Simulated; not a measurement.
# CH3Al (singlet): B3LYP, wB97M-V over a scan of the distance Al1–H3, cc-pVDZ, part 2 of 3

Gaussian basis; cc-pVDZ, all electrons in the functionals.

## Step 10: B3LYP, 3.444 Å

in.yaml

```yaml
crystal:
  periodic: [false, false, false]
  atoms:
    - {symbol: Al, position_ang: [0.000000, -0.040411, 0.546399]}
    - {symbol: C, position_ang: [0.000000, -0.040411, -1.298648]}
    - {symbol: H, position_ang: [0.000000, 3.076616, 2.011075]}
    - {symbol: H, position_ang: [0.000000, -1.472887, 1.219513]}
    - {symbol: H, position_ang: [0.000000, -0.040411, -2.382337]}
basis:
  gaussian: {orbitals: cc-pVDZ}
magnetization: {spin_polarized: true, initial_magnetization: 0}
hamiltonian: {xc: {name: B3LYP}}
```

The run is started by

```sh
dft run in.yaml --threads 1 --pin off --events-out ev --progress --plain --max-ram 2393MiB
```

Log (excerpt; [...] marks lines left out):

```text
Functional definition: B3LYP
  name "B3LYP"
  cite "Stephens, Devlin, Chabalowski & Frisch, J. Phys. Chem. 98, 11623 (1994) doi:10.1021/j100096a001"
  cite "Becke, Phys. Rev. A 38, 3098 (1988) doi:10.1103/PhysRevA.38.3098"
  cite "Lee, Yang & Parr, Phys. Rev. B 37, 785 (1988) doi:10.1103/PhysRevB.37.785"
  cite "Vosko, Wilk & Nusair, Can. J. Phys. 58, 1200 (1980) doi:10.1139/p80-159"
[...]
444 factors; integrals over basis functions are off by at most 9.2e-4 eV
[...]
mean field -7676.01320262 eV, -282.0882822075 hartree, gradient 4.0e-6 eV, S^2 1.394482; 13 other end points of the search recorded, 0 dependent functions left out
reference -7676.01345904 eV, -282.0882916308 hartree; 11, 11 occupied and 36, 36 virtual orbitals, 444 factors
Total energy: -7676.01345904 eV, -282.0882916308 hartree
```

Wall time 11 s (1 thread of Arm Neoverse V1, shared host).

From the report: ⟨S²⟩ of the determinant 1.394 (pure singlet: 0.00). The determinant is far from a pure spin state, so its energy mixes those of several spin states (harmless only where they are near-degenerate, as at dissociation).

From 1.583 Å: +71.5 kcal/mol.

## Step 11: B3LYP, 4.240 Å

in.yaml

```yaml
crystal:
  periodic: [false, false, false]
  atoms:
    - {symbol: Al, position_ang: [0.000000, -0.057694, 0.538278]}
    - {symbol: C, position_ang: [0.000000, -0.057694, -1.306769]}
    - {symbol: H, position_ang: [0.000000, 3.779761, 2.341480]}
    - {symbol: H, position_ang: [0.000000, -1.490170, 1.211392]}
    - {symbol: H, position_ang: [0.000000, -0.057694, -2.390458]}
basis:
  gaussian: {orbitals: cc-pVDZ}
magnetization: {spin_polarized: true, initial_magnetization: 0}
hamiltonian: {xc: {name: B3LYP}}
```

Same command.

Log (excerpt; [...] marks lines left out):

```text
Functional definition: B3LYP
  name "B3LYP"
  cite "Stephens, Devlin, Chabalowski & Frisch, J. Phys. Chem. 98, 11623 (1994) doi:10.1021/j100096a001"
  cite "Becke, Phys. Rev. A 38, 3098 (1988) doi:10.1103/PhysRevA.38.3098"
  cite "Lee, Yang & Parr, Phys. Rev. B 37, 785 (1988) doi:10.1103/PhysRevB.37.785"
  cite "Vosko, Wilk & Nusair, Can. J. Phys. 58, 1200 (1980) doi:10.1139/p80-159"
[...]
444 factors; integrals over basis functions are off by at most 9.3e-4 eV
[...]
mean field -7676.04676095 eV, -282.0895154537 hartree, gradient 6.9e-6 eV, S^2 1.560489; 11 other end points of the search recorded, 0 dependent functions left out
reference -7676.04703663 eV, -282.0895255847 hartree; 11, 11 occupied and 36, 36 virtual orbitals, 444 factors
Total energy: -7676.04703663 eV, -282.0895255847 hartree
```

Wall time 12 s (1 thread of Arm Neoverse V1, shared host).

From the report: ⟨S²⟩ of the determinant 1.560 (pure singlet: 0.00). The determinant is far from a pure spin state, so its energy mixes those of several spin states (harmless only where they are near-degenerate, as at dissociation).

From 1.583 Å: +70.7 kcal/mol.

## Step 12: B3LYP, 5.477 Å

in.yaml

```yaml
crystal:
  periodic: [false, false, false]
  atoms:
    - {symbol: Al, position_ang: [0.000000, -0.084552, 0.525658]}
    - {symbol: C, position_ang: [0.000000, -0.084552, -1.319389]}
    - {symbol: H, position_ang: [0.000000, 4.872463, 2.854935]}
    - {symbol: H, position_ang: [0.000000, -1.517028, 1.198772]}
    - {symbol: H, position_ang: [0.000000, -0.084552, -2.403078]}
basis:
  gaussian: {orbitals: cc-pVDZ}
magnetization: {spin_polarized: true, initial_magnetization: 0}
hamiltonian: {xc: {name: B3LYP}}
```

Same command.

Log (excerpt; [...] marks lines left out):

```text
Functional definition: B3LYP
  name "B3LYP"
  cite "Stephens, Devlin, Chabalowski & Frisch, J. Phys. Chem. 98, 11623 (1994) doi:10.1021/j100096a001"
  cite "Becke, Phys. Rev. A 38, 3098 (1988) doi:10.1103/PhysRevA.38.3098"
  cite "Lee, Yang & Parr, Phys. Rev. B 37, 785 (1988) doi:10.1103/PhysRevB.37.785"
  cite "Vosko, Wilk & Nusair, Can. J. Phys. 58, 1200 (1980) doi:10.1139/p80-159"
[...]
444 factors; integrals over basis functions are off by at most 9.3e-4 eV
[...]
mean field -7676.06122607 eV, -282.0900470371 hartree, gradient 1.0e-6 eV, S^2 1.570316; 12 other end points of the search recorded, 0 dependent functions left out
reference -7676.06152088 eV, -282.0900578708 hartree; 11, 11 occupied and 36, 36 virtual orbitals, 444 factors
Total energy: -7676.06152088 eV, -282.0900578708 hartree
```

Run time: 11 s. Hardware: 1 thread of Arm Neoverse V1, shared host.

From the report: ⟨S²⟩ of the determinant 1.570 (pure singlet: 0.00). The determinant is far from a pure spin state, so its energy mixes those of several spin states (harmless only where they are near-degenerate, as at dissociation).

From 1.583 Å: +70.4 kcal/mol.

## Step 13: wB97M-V, 1.282 Å

in.yaml

```yaml
crystal:
  periodic: [false, false, false]
  atoms:
    - {symbol: Al, position_ang: [0.000000, 0.006530, 0.568456]}
    - {symbol: C, position_ang: [0.000000, 0.006530, -1.276591]}
    - {symbol: H, position_ang: [0.000000, 1.166817, 1.113670]}
    - {symbol: H, position_ang: [0.000000, -1.425946, 1.241570]}
    - {symbol: H, position_ang: [0.000000, 0.006530, -2.360280]}
basis:
  gaussian: {orbitals: cc-pVDZ}
magnetization: {spin_polarized: true, initial_magnetization: 0}
hamiltonian: {xc: {name: wB97M-V}}
output: {forces: true, orbitals: {seedname: orbitals}}
```

Same command.

Log:

```text
Functional definition: wB97M-V
  name "wB97M-V"
  cite "Mardirossian & Head-Gordon, J. Chem. Phys. 144, 214110 (2016) doi:10.1063/1.4952647"
  cite "Becke, J. Chem. Phys. 107, 8554 (1997) doi:10.1063/1.475007"
  cite "Vydrov & Van Voorhis, J. Chem. Phys. 133, 244103 (2010) doi:10.1063/1.3521275"
  # Of w^i u^j: cxij and so on, Table III.
  parameter omega = 0.3/bohr
  parameter cx = 0.15
  parameter cx01 = 1.007
  parameter cx10 = 0.259
  parameter css00 = 0.443
  parameter css04 = -1.437
  parameter css10 = -4.535
  parameter css20 = -3.390
  parameter css43 = 4.278
  parameter cos00 = 1.000
  parameter cos10 = 1.358
  parameter cos20 = 2.924
  parameter cos21 = -8.812
  parameter cos60 = -1.390
  parameter cos61 = 9.142
  parameter b = 6.0
  parameter c = 0.01
  gx(w, u) = 1 - cx + cx01*u + cx10*w
  gss(w, u) = css00 + css04*u^4 + css10*w + css20*w^2 + css43*w^4*u^3
  gos(w, u) = cos00 + cos10*w + (cos20 + cos21*u)*w^2 + (cos60 + cos61*u)*w^6
  exchange = spin_sum(e_x_unif_sr(omega)*gx(b97_w, b97_u_x)) + cx*exact_x_sr(omega) + exact_x_lr(omega)
  correlation = spin_sum(e_c_pw_mod_same_spin*gss(b97_w, b97_u_same))
      + integral(e_c_pw_mod_opposite_spin*gos(b97_w_opposite, b97_u_opposite)) + vv10(b, c)
443 factors; integrals over basis functions are off by at most 8.5e-4 eV
165 factors; integrals over basis functions are off by at most 9.2e-6 eV
mean field evaluation 1: about -7674.7329 eV, gradient 1.2e1 eV
mean field evaluation 2: about -7675.2379 eV, gradient 9.1e0 eV
mean field evaluation 4: about -7675.7471 eV, gradient 1.6e-1 eV
mean field evaluation 8: about -7675.7789 eV, gradient 1.7e-2 eV
mean field evaluation 16: about -7675.7789 eV, gradient 7.8e-6 eV
mean field evaluation 32: about -7676.0763 eV, gradient 3.7e-6 eV
mean field -7676.07630885 eV, -282.0906013188 hartree, gradient 3.7e-6 eV, S^2 0.852633; 6 other end points of the search recorded, 0 dependent functions left out
the calculation of the forces begins
reference -7676.07635420 eV, -282.0906029855 hartree; 11, 11 occupied and 36, 36 virtual orbitals, 443 factors
Total energy: -7676.07635420 eV, -282.0906029855 hartree
Atom 0 at     0.000000     0.006530     0.568456 Å, force     0.000000    -6.571813    -2.466385 eV/Å
Atom 1 at     0.000000     0.006530    -1.276591 Å, force     0.000000    -0.049589    -0.744063 eV/Å
Atom 2 at     0.000000     1.166817     1.113670 Å, force    -0.000002     6.644884     3.363677 eV/Å
Atom 3 at     0.000000    -1.425946     1.241570 Å, force     0.000001    -0.012519     0.115027 eV/Å
Atom 4 at     0.000000     0.006530    -2.360280 Å, force     0.000000    -0.010962    -0.268257 eV/Å
Dipole moment:    -0.000000     0.076124    -0.086976 e Å
```

Run time: 18 s. Hardware: 1 thread of Arm Neoverse V1, shared host.

From the report: ⟨S²⟩ of the determinant 0.853 (pure singlet: 0.00). The determinant is far from a pure spin state, so its energy mixes those of several spin states (harmless only where they are near-degenerate, as at dissociation).

## Step 14: wB97M-V, 1.397 Å

in.yaml

```yaml
crystal:
  periodic: [false, false, false]
  atoms:
    - {symbol: Al, position_ang: [0.000000, 0.004033, 0.567283]}
    - {symbol: C, position_ang: [0.000000, 0.004033, -1.277764]}
    - {symbol: H, position_ang: [0.000000, 1.268402, 1.161404]}
    - {symbol: H, position_ang: [0.000000, -1.428443, 1.240397]}
    - {symbol: H, position_ang: [0.000000, 0.004033, -2.361453]}
basis:
  gaussian: {orbitals: cc-pVDZ}
magnetization: {spin_polarized: true, initial_magnetization: 0}
hamiltonian: {xc: {name: wB97M-V}}
output: {orbitals: {seedname: orbitals}}
```

Same command.

Log (excerpt; [...] marks lines left out):

```text
Functional definition: wB97M-V
  name "wB97M-V"
  cite "Mardirossian & Head-Gordon, J. Chem. Phys. 144, 214110 (2016) doi:10.1063/1.4952647"
  cite "Becke, J. Chem. Phys. 107, 8554 (1997) doi:10.1063/1.475007"
  cite "Vydrov & Van Voorhis, J. Chem. Phys. 133, 244103 (2010) doi:10.1063/1.3521275"
  # Of w^i u^j: cxij and so on, Table III.
[...]
  gx(w, u) = 1 - cx + cx01*u + cx10*w
[...]
443 factors; integrals over basis functions are off by at most 8.5e-4 eV
165 factors; integrals over basis functions are off by at most 9.3e-6 eV
[...]
mean field -7676.69233594 eV, -282.1132398969 hartree, gradient 6.0e-6 eV, S^2 0.854234; 6 other end points of the search recorded, 0 dependent functions left out
reference -7676.69238137 eV, -282.1132415664 hartree; 11, 11 occupied and 36, 36 virtual orbitals, 443 factors
Total energy: -7676.69238137 eV, -282.1132415664 hartree
```

Run time: 18 s. Hardware: 1 thread of Arm Neoverse V1, shared host.

From the report: ⟨S²⟩ of the determinant 0.854 (pure singlet: 0.00). The determinant is far from a pure spin state, so its energy mixes those of several spin states (harmless only where they are near-degenerate, as at dissociation).

## Step 15: wB97M-V, 1.583 Å

in.yaml

```yaml
crystal:
  periodic: [false, false, false]
  atoms:
    - {symbol: Al, position_ang: [0.000000, 0.000000, 0.565388]}
    - {symbol: C, position_ang: [0.000000, 0.000000, -1.279659]}
    - {symbol: H, position_ang: [0.000000, 1.432477, 1.238502]}
    - {symbol: H, position_ang: [0.000000, -1.432476, 1.238502]}
    - {symbol: H, position_ang: [0.000000, 0.000000, -2.363348]}
basis:
  gaussian: {orbitals: cc-pVDZ}
magnetization: {spin_polarized: true, initial_magnetization: 0}
hamiltonian: {xc: {name: wB97M-V}}
output: {orbitals: {seedname: orbitals}}
```

Same command.

Log (excerpt; [...] marks lines left out):

```text
Functional definition: wB97M-V
  name "wB97M-V"
  cite "Mardirossian & Head-Gordon, J. Chem. Phys. 144, 214110 (2016) doi:10.1063/1.4952647"
  cite "Becke, J. Chem. Phys. 107, 8554 (1997) doi:10.1063/1.475007"
  cite "Vydrov & Van Voorhis, J. Chem. Phys. 133, 244103 (2010) doi:10.1063/1.3521275"
  # Of w^i u^j: cxij and so on, Table III.
[...]
  gx(w, u) = 1 - cx + cx01*u + cx10*w
[...]
443 factors; integrals over basis functions are off by at most 8.6e-4 eV
165 factors; integrals over basis functions are off by at most 1.0e-5 eV
[...]
mean field -7676.98311071 eV, -282.1239256727 hartree, gradient 5.7e-6 eV, S^2 0.857824; 6 other end points of the search recorded, 0 dependent functions left out
reference -7676.98315615 eV, -282.1239273425 hartree; 11, 11 occupied and 36, 36 virtual orbitals, 443 factors
Total energy: -7676.98315615 eV, -282.1239273425 hartree
```

Run time: 18 s. Hardware: 1 thread of Arm Neoverse V1, shared host.

From the report: ⟨S²⟩ of the determinant 0.858 (pure singlet: 0.00). The determinant is far from a pure spin state, so its energy mixes those of several spin states (harmless only where they are near-degenerate, as at dissociation).

## Step 16: wB97M-V, 1.698 Å

in.yaml

```yaml
crystal:
  periodic: [false, false, false]
  atoms:
    - {symbol: Al, position_ang: [0.000000, -0.002502, 0.564212]}
    - {symbol: C, position_ang: [0.000000, -0.002502, -1.280835]}
    - {symbol: H, position_ang: [0.000000, 1.534290, 1.286343]}
    - {symbol: H, position_ang: [0.000000, -1.434978, 1.237326]}
    - {symbol: H, position_ang: [0.000000, -0.002502, -2.364524]}
basis:
  gaussian: {orbitals: cc-pVDZ}
magnetization: {spin_polarized: true, initial_magnetization: 0}
hamiltonian: {xc: {name: wB97M-V}}
output: {orbitals: {seedname: orbitals}}
```

The command is unchanged.

Log (excerpt; [...] marks lines left out):

```text
Functional definition: wB97M-V
  name "wB97M-V"
  cite "Mardirossian & Head-Gordon, J. Chem. Phys. 144, 214110 (2016) doi:10.1063/1.4952647"
  cite "Becke, J. Chem. Phys. 107, 8554 (1997) doi:10.1063/1.475007"
  cite "Vydrov & Van Voorhis, J. Chem. Phys. 133, 244103 (2010) doi:10.1063/1.3521275"
  # Of w^i u^j: cxij and so on, Table III.
[...]
  gx(w, u) = 1 - cx + cx01*u + cx10*w
[...]
443 factors; integrals over basis functions are off by at most 9.5e-4 eV
165 factors; integrals over basis functions are off by at most 9.8e-6 eV
[...]
mean field -7676.90488127 eV, -282.1210507937 hartree, gradient 8.0e-6 eV, S^2 0.860573; 6 other end points of the search recorded, 0 dependent functions left out
reference -7676.90492670 eV, -282.1210524632 hartree; 11, 11 occupied and 36, 36 virtual orbitals, 443 factors
Total energy: -7676.90492670 eV, -282.1210524632 hartree
```

Wall time 18 s (1 thread of Arm Neoverse V1, shared host).

From the report: ⟨S²⟩ of the determinant 0.861 (pure singlet: 0.00). The determinant is far from a pure spin state, so its energy mixes those of several spin states (harmless only where they are near-degenerate, as at dissociation).

From 1.583 Å: +1.8 kcal/mol.

## Step 17: wB97M-V, 1.906 Å

in.yaml

```yaml
crystal:
  periodic: [false, false, false]
  atoms:
    - {symbol: Al, position_ang: [0.000000, -0.007019, 0.562090]}
    - {symbol: C, position_ang: [0.000000, -0.007019, -1.282957]}
    - {symbol: H, position_ang: [0.000000, 1.718026, 1.372680]}
    - {symbol: H, position_ang: [0.000000, -1.439495, 1.235204]}
    - {symbol: H, position_ang: [0.000000, -0.007019, -2.366646]}
basis:
  gaussian: {orbitals: cc-pVDZ}
magnetization: {spin_polarized: true, initial_magnetization: 0}
hamiltonian: {xc: {name: wB97M-V}}
output: {orbitals: {seedname: orbitals}}
```

Launched as before.

Log (excerpt; [...] marks lines left out):

```text
Functional definition: wB97M-V
  name "wB97M-V"
  cite "Mardirossian & Head-Gordon, J. Chem. Phys. 144, 214110 (2016) doi:10.1063/1.4952647"
  cite "Becke, J. Chem. Phys. 107, 8554 (1997) doi:10.1063/1.475007"
  cite "Vydrov & Van Voorhis, J. Chem. Phys. 133, 244103 (2010) doi:10.1063/1.3521275"
  # Of w^i u^j: cxij and so on, Table III.
[...]
  gx(w, u) = 1 - cx + cx01*u + cx10*w
[...]
443 factors; integrals over basis functions are off by at most 1.1e-3 eV
165 factors; integrals over basis functions are off by at most 1.2e-5 eV
[...]
mean field -7676.50524199 eV, -282.1063643210 hartree, gradient 5.6e-6 eV, S^2 0.866141; 6 other end points of the search recorded, 0 dependent functions left out
reference -7676.50528741 eV, -282.1063659903 hartree; 11, 11 occupied and 36, 36 virtual orbitals, 443 factors
Total energy: -7676.50528741 eV, -282.1063659903 hartree
```

Wall time 18 s (1 thread of Arm Neoverse V1, shared host).

From the report: ⟨S²⟩ of the determinant 0.866 (pure singlet: 0.00). The determinant is far from a pure spin state, so its energy mixes those of several spin states (harmless only where they are near-degenerate, as at dissociation).

From 1.583 Å: +11.0 kcal/mol.

(Part 2 of 3 ends here.)
